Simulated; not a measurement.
In the unnamed program at the r²SCAN level (PAW), Tc in the hcp (Mg type) structure (P6_3/mmc) relaxes to a = 2.737 Å, c = 4.381 Å. Tc has 12 nearest neighbours from 2.70 Å (anticuboctahedral).

Electronic character: metallic (no gap). Gap from r²SCAN with spin–orbit coupling: none (metallic).

The bulk modulus is 319 GPa. The relaxed-ion elastic constants in GPa are C11 = 504, C12 = 246, C13 = 204, C33 = 558, C44 = 137. The elastic constants imply a Debye temperature near 481 K. The highest mode at Γ lies at 131 cm⁻¹.

Measured, for comparison: B₀ (GPa) 303 [static lattice; 0 K; as given in Vázquez-Parga, Fernández-Martínez, Viñes, J. Chem. Theory Comput. (2023), doi:10.1021/acs.jctc.3c00612] against 319. The calculation is for a static lattice.

Symmetry was held in the r²SCAN relaxation. At this level the phase is dynamically unstable (imaginary phonons). The run is not spin-polarised. As this level gives no gap, shear constants depend on the k-mesh and smearing (Fermi–Dirac, 0.1 eV here). As this level gives no gap, phonon frequencies hold no LO–TO term and depend on the k-mesh and smearing (Fermi–Dirac, 0.1 eV here). Axis ratios of metals converge slowly with the k-mesh, so a and c are less sure than the volume. Spin–orbit coupling is left out wherever it is not named.

Potentials: the later of the program's two PAW sets.
